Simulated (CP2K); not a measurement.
# NF3 (nitrogen trifluoride): BLYP-D3(BJ)/DZVP-MOLOPT-SR-GTH (core potential)

What is the vertical ionisation energy of NF3 (nitrogen trifluoride) at BLYP-D3(BJ)/DZVP-MOLOPT-SR-GTH (core potential)? 

Program for the calculation: CP2K 2026.2.

**Experimental background.**

From NIST CCCBDB, for the gas: dipole moment 0.23 D.

The results are compared with them further down.

### Step 1. Starting point

The species is NF3 (4 atoms), meant as a singlet with charge 0. As SMILES, `FN(F)F`. Geometry: relaxed at PBE0-D4/def2-TZVP.

Bond lengths: F1–N2 1.360 Å, N2–F3 1.360 Å, N2–F4 1.360 Å. Angles: F1–N2–F3 102.1°, F1–N2–F4 102.1°, F3–N2–F4 102.1°.

### Step 2. The energy at BLYP-D3(BJ)/DZVP-MOLOPT-SR-GTH (core potential)

Contents of molecule.xyz:

```xyz
4

F      0.614010     0.000340     1.066930
N      0.353420    -0.074150    -0.266250
F     -0.636280    -1.006490    -0.312240
F     -0.331150     1.080310    -0.488440
```

Contents of molecule.inp:

```
&GLOBAL
 PROJECT molecule
 RUN_TYPE ENERGY
 PRINT_LEVEL MEDIUM
&END GLOBAL

&FORCE_EVAL
 METHOD Quickstep
 &DFT
  BASIS_SET_FILE_NAME BASIS_MOLOPT
  POTENTIAL_FILE_NAME GTH_POTENTIALS
  &QS
   METHOD GPW
   EPS_DEFAULT 1.0E-10
  &END QS
  ! plane-wave cutoff in Ry
  &MGRID
   CUTOFF 400
   REL_CUTOFF 50
   NGRIDS 4
  &END MGRID
  ! isolated system
  &POISSON
   PERIODIC NONE
   POISSON_SOLVER MULTIPOLE
  &END POISSON
  ! self-consistent field
  &SCF
   SCF_GUESS ATOMIC
   EPS_SCF 1.0E-06
   MAX_SCF 150
   ADDED_MOS 5
   &DIAGONALIZATION
    ALGORITHM STANDARD
   &END DIAGONALIZATION
   &MIXING
    METHOD PULAY_MIXING
    ALPHA 0.2
    NBUFFER 4
   &END MIXING
  &END SCF
  ! exchange and correlation
  &XC
   &XC_FUNCTIONAL BLYP
   &END XC_FUNCTIONAL
   &VDW_POTENTIAL
    POTENTIAL_TYPE PAIR_POTENTIAL
    &PAIR_POTENTIAL
     TYPE DFTD3(BJ)
     PARAMETER_FILE_NAME dftd3.dat
     REFERENCE_FUNCTIONAL BLYP
     R_CUTOFF 15
    &END PAIR_POTENTIAL
   &END VDW_POTENTIAL
  &END XC
  &PRINT
   &MOMENTS
    PERIODIC F
    REFERENCE COM
    MAX_MOMENT 1
   &END MOMENTS
   &MO ON
    ENERGIES T
    OCCUPATION_NUMBERS T
    NDIGITS 6
    &EACH
     QS_SCF 0
    &END EACH
    ADD_LAST NUMERIC
   &END MO
   &HIRSHFELD OFF
   &END HIRSHFELD
  &END PRINT
 &END DFT
 &SUBSYS
  &CELL
   ABC 8.3 9.1 8.6
   PERIODIC NONE
  &END CELL
  &TOPOLOGY
   COORD_FILE_NAME molecule.xyz
   COORD_FILE_FORMAT XYZ
   &CENTER_COORDINATES
   &END CENTER_COORDINATES
  &END TOPOLOGY
  &KIND F
   BASIS_SET DZVP-MOLOPT-SR-GTH-q7
   POTENTIAL GTH-BLYP-q7
  &END KIND
  &KIND N
   BASIS_SET DZVP-MOLOPT-SR-GTH-q5
   POTENTIAL GTH-BLYP-q5
  &END KIND
 &END SUBSYS
&END FORCE_EVAL
```

The run is started by

```
$ OMP_NUM_THREADS=1 cp2k.psmp -i molecule.inp > molecule.out 2>&1
```

The log of the run:

```text
CP2K| version string:                                       CP2K version 2026.2
[...]
 GLOBAL| Method name                                                        CP2K
[...]
 GLOBAL| Run type                                                         ENERGY
[...]
 DFT| Spin restricted Kohn-Sham (RKS) calculation                            RKS
 DFT| Multiplicity                                                             1
[...]
 DFT| Charge                                                                   0
[...]
 FUNCTIONAL| BECKE88:
 FUNCTIONAL| LYP:
[...]
 QS| Method:                                                                 GPW
[...]
 QS| Density cutoff [a.u.]:                                                200.0
[...]
 QS| Relative density cutoff [a.u.]:                                        25.0
[...]
                             - Atoms:                                          4
[...]
                             - Spherical basis functions:                     52
[...]
 Number of electrons:                                                         26
[...]
     1 NoMix/Diag. 0.20E+00    0.5     0.75407614       -82.7505635387 -8.28E+01
[...]
    40 Pulay/Diag. 0.20E+00    0.5     0.00000046       -82.4809802889 -8.13E-06
  *** SCF run converged in    40 steps ***
[...]
  Overlap energy of the core charge distribution:               0.00000000001702
  Self energy of the core charge distribution:               -218.85165897842728
  Core Hamiltonian energy:                                     61.39878521025400
  Hartree energy:                                              91.30193996686255
  Exchange-correlation energy:                                -16.32768437406921
  Dispersion energy:                                           -0.00236211358590
  Total energy:                                               -82.48098028894881
[...]
                     Mulliken Population Analysis
 #  Atom  Element  Kind  Atomic population                           Net charge
       1     F        1          7.061560                             -0.061560
       2     N        2          4.814803                              0.185197
       3     F        1          7.062708                             -0.062708
       4     F        1          7.060929                             -0.060929
 # Total charge                             26.000000                  0.000000
[...]
  Dipole moment [Debye]
    X=  0.4182907E-01 Y= -0.1450237E-01 Z= -0.2498488E-01  Total=      0.0508354
 ENERGY| Total FORCE_EVAL ( QS ) energy [hartree]            -82.480980288948814
[...]
```

It took 21 s on 1 thread of Arm Neoverse V2, shared host; peak memory 0.8 GiB.

### Step 3. The doublet cation at the same level

Contents of molecule.inp:

```
&GLOBAL
  PROJECT_NAME molecule
  RUN_TYPE ENERGY
  PRINT_LEVEL MEDIUM
&END
&FORCE_EVAL
  METHOD QUICKSTEP
  &DFT
    BASIS_SET_FILE_NAME BASIS_MOLOPT
    POTENTIAL_FILE_NAME GTH_POTENTIALS
    CHARGE 1
    MULTIPLICITY 2
    UKS T
    &QS
      METHOD GPW
      EPS_DEFAULT 1.0E-10
    &END
    &MGRID
      CUTOFF 400
      REL_CUTOFF 50
      NGRIDS 4
    &END
    &POISSON
      PERIODIC NONE
      POISSON_SOLVER MULTIPOLE
    &END
    &SCF
      SCF_GUESS ATOMIC
      EPS_SCF 1.0E-06
      MAX_SCF 30
      &OT
        MINIMIZER CG
        PRECONDITIONER FULL_SINGLE_INVERSE
      &END
      &OUTER_SCF
        EPS_SCF 1.0E-06
        MAX_SCF 8
      &END
    &END
    # functional
    &XC
      &XC_FUNCTIONAL BLYP
      &END
      &VDW_POTENTIAL
        POTENTIAL_TYPE PAIR_POTENTIAL
        &PAIR_POTENTIAL
          TYPE DFTD3(BJ)
          PARAMETER_FILE_NAME dftd3.dat
          REFERENCE_FUNCTIONAL BLYP
          R_CUTOFF 15
        &END
      &END
    &END
    # extra output
    &PRINT
      &MOMENTS
        PERIODIC F
        REFERENCE COM
        MAX_MOMENT 1
      &END
      &MO_CUBES
        NLUMO 3
        NHOMO -1
        WRITE_CUBE F
      &END
      &HIRSHFELD OFF
      &END
    &END
  &END
  # structure
  &SUBSYS
    # vacuum box
    &CELL
      ABC 8.3 9.1 8.6
      PERIODIC NONE
    &END
    &COORD
      F      0.614010     0.000340     1.066930
      N      0.353420    -0.074150    -0.266250
      F     -0.636280    -1.006490    -0.312240
      F     -0.331150     1.080310    -0.488440
    &END
    &TOPOLOGY
      &CENTER_COORDINATES
      &END
    &END
    &KIND F
      BASIS_SET DZVP-MOLOPT-SR-GTH-q7
      POTENTIAL GTH-BLYP-q7
    &END
    &KIND N
      BASIS_SET DZVP-MOLOPT-SR-GTH-q5
      POTENTIAL GTH-BLYP-q5
    &END
  &END
&END
```

The run is started by

```
$ OMP_NUM_THREADS=1 cp2k.psmp -i molecule.inp > molecule.out 2>&1
```

The log of the run:

```text
CP2K| version string:                                       CP2K version 2026.2
[...]
 GLOBAL| Method name                                                        CP2K
[...]
 GLOBAL| Run type                                                         ENERGY
[...]
 DFT| Spin unrestricted (spin-polarized) Kohn-Sham calculation               UKS
 DFT| Multiplicity                                                             2
[...]
 DFT| Charge                                                                   1
[...]
 FUNCTIONAL| BECKE88:
 FUNCTIONAL| LYP:
[...]
 QS| Method:                                                                 GPW
[...]
 QS| Density cutoff [a.u.]:                                                200.0
[...]
 QS| Relative density cutoff [a.u.]:                                        25.0
[...]
                             - Atoms:                                          4
[...]
                             - Spherical basis functions:                     52
[...]
 Number of electrons:                                                         13
[...]
     1 OT CG       0.80E-01    0.9     0.10249229       -79.9153159586 -7.99E+01
[...]
     8 OT CG       0.13E+00    1.0     0.00000065       -82.0105157452 -1.46E-10
  *** SCF run converged in     8 steps ***
[...]
  Overlap energy of the core charge distribution:               0.00000000001702
  Self energy of the core charge distribution:               -218.85165897842728
  Core Hamiltonian energy:                                     60.50146874247177
  Hartree energy:                                              92.19846603899406
  Exchange-correlation energy:                                -15.85642943467935
  Dispersion energy:                                           -0.00236211358590
  Total energy:                                               -82.01051574520969
[...]
                     Mulliken Population Analysis
 #  Atom  Element  Kind  Atomic population (alpha,beta) Net charge  Spin moment
       1     F        1         3.505697     3.329329     0.164974     0.176367
       2     N        2         2.482142     2.014520     0.503337     0.467622
       3     F        1         3.506289     3.329363     0.164348     0.176926
       4     F        1         3.505872     3.326788     0.167340     0.179084
 # Total charge and spin       13.000000    12.000000     1.000000     1.000000
[...]
  Dipole moment [Debye]
    X=  0.6394941E+00 Y= -0.1338759E+00 Z= -0.4770070E+00  Total=      0.8089568
[...]
 HOMO - LUMO gap [eV] :    1.845999
 ENERGY| Total FORCE_EVAL ( QS ) energy [hartree]            -82.010515745209688
[...]
```

It took 55 s on 1 thread of Arm Neoverse V2, shared host; peak memory 0.76 GiB.

### Step 4. What came out

Level: BLYP-D3(BJ)/DZVP-MOLOPT-SR-GTH (core potential).

| quantity | value |
| --- | --- |
| singlet NF3: total energy | -82.48098 Eh |
| singlet NF3: dipole moment | 0.05 D |
| singlet NF3: HOMO energy | -8.26 eV |
| singlet NF3: LUMO energy | -0.76 eV |
| singlet NF3: HOMO–LUMO gap | 7.50 eV |
| singlet NF3: dispersion energy | -6.20 kJ/mol |
| doublet cation: total energy | -82.01052 Eh |
| doublet cation: HOMO energy (highest over α and β) | -18.98 eV |
| doublet cation: LUMO energy (lowest over α and β) | -17.29 eV |
| doublet cation: dispersion energy | -6.20 kJ/mol |
| doublet cation: ⟨S²⟩ | 0.754 |
| vertical ionisation energy (to the doublet cation) | 12.802 eV |

In words: The vertical ionisation energy comes to 12.80 eV (1235 kJ/mol). −ε(HOMO) before ionisation, 8.26 eV, is 4.54 eV below this ionisation energy. At BLYP-D3(BJ)/DZVP-MOLOPT-SR-GTH: The measured dipole moment is 0.23 D (NIST CCCBDB); the computed value is 0.18 D (78 %) too low.
